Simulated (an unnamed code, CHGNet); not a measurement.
# Zinc-blende ZnSe, enthalpy of formation

Reference value: -0.85 eV/atom (measured, 298 K, no zero-point or thermal correction; as tabulated in Zhang et al. (2018), doi:10.1038/s41524-018-0065-z).

```json
[
 {"level (code)": "CHGNet-r²SCAN", "value (eV/atom)": "-0.848"},
 {"level (code)": "LDA (unnamed code)", "value (eV/atom)": "-0.668"},
 {"level (code)": "PBE (unnamed code)", "value (eV/atom)": "___"},
 {"level (code)": "PBEsol (unnamed code)", "value (eV/atom)": "-0.672"},
 {"level (code)": "PBE-D4 (unnamed code)", "value (eV/atom)": "___"},
 {"level (code)": "rVV10 (unnamed code)", "value (eV/atom)": "-0.688"},
 {"level (code)": "r²SCAN (unnamed code)", "value (eV/atom)": "-0.851"},
 {"level (code)": "r²SCAN-D4 (unnamed code)", "value (eV/atom)": "-0.844"},
 {"level (code)": "r²SCAN+rVV10 (unnamed code)", "value (eV/atom)": "___"},
 {"level (code)": "B3LYP (VWN-RPA form) (unnamed code)", "value (eV/atom)": "-0.914"},
 {"level (code)": "PBE0 (unnamed code)", "value (eV/atom)": "___"},
 {"level (code)": "r²SCANh (unnamed code)", "value (eV/atom)": "-0.901"}
]
```

Task: Fill in the missing entries.

Result: 
- PBE (unnamed code), value (eV/atom): -0.714
- PBE-D4 (unnamed code), value (eV/atom): -0.680
- r²SCAN+rVV10 (unnamed code), value (eV/atom): -0.828
- PBE0 (unnamed code), value (eV/atom): -0.880

Differences against the reference: CHGNet-r²SCAN +0.002 eV/atom, LDA +0.182 eV/atom, PBE +0.136 eV/atom, PBEsol +0.178 eV/atom, PBE-D4 +0.170 eV/atom, rVV10 +0.162 eV/atom, r²SCAN -0.001 eV/atom, r²SCAN-D4 +0.006 eV/atom, r²SCAN+rVV10 +0.022 eV/atom, B3LYP (VWN-RPA form) -0.064 eV/atom, PBE0 -0.030 eV/atom, r²SCANh -0.051 eV/atom.

Once the reference is moved by up to 0.030 eV/atom (a margin picked here for doubts on the reference and the settings, and for temperature and zero-point motion) and values within 0.010 eV/atom count as equal, the nearest can be r²SCAN (-0.001 eV/atom), CHGNet-r²SCAN (+0.002 eV/atom), r²SCAN-D4 (+0.006 eV/atom), r²SCAN+rVV10 (+0.022 eV/atom) or PBE0 (-0.030 eV/atom). By the same margin the farthest can be LDA (+0.182 eV/atom) or PBEsol (+0.178 eV/atom). Within 0.3 eV/atom: CHGNet-r²SCAN, LDA, PBE, PBEsol, PBE-D4, rVV10, r²SCAN, r²SCAN-D4, r²SCAN+rVV10, B3LYP (VWN-RPA form), PBE0, r²SCANh.

The measured value isn't corrected to a static lattice, so vibrations enter the comparison.  Each level is taken at its own relaxed cell. Cutoffs differ between the levels. The unnamed code's density-functional and Hartree–Fock values are scalar-relativistic unless marked +SOC, with PAW data made under PBE.

Machine-learned potentials (CHGNet-r²SCAN) are trained on DFT data: a solid inside that data is no test of them.

Differences are worked out from the printed values.
